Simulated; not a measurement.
In the unnamed program at the r²SCAN level (PAW), AlNi in the CsCl type structure (Pm-3m) relaxes to a = 2.863 Å. Its formation energy from the elements is -65 kJ/mol of atoms, with no fitted shifts.

Electronic character: metallic (no gap).

The bulk modulus is 176 GPa. Bader charges are Al +1.88, Ni -1.88 e.

Measured, for comparison: a (Å) 2.882 [static lattice; 0 K; as given in H. Levämäki, M. P. J. Punkkinen, K. Kokko et al., Physical Review B (2014), arXiv:1402.3671] against 2.863; B₀ (GPa) 156 [room temperature; as given in arXiv:1910.09660] against 176; ΔH_f (eV/atom) -0.64 [room temperature; 298 K; as given in Amanda Wang, Ryan Kingsbury, Matthew McDermott et al., Scientific Reports (2021), doi:10.1038/s41598-021-94550-5] against -0.68. The calculation is for a static lattice.

The r²SCAN relaxation kept the symmetry of its start. No spin polarisation was allowed. The references are the lowest solids computed at this level, not always the standard phases.

Potentials: the later of the program's two PAW sets.
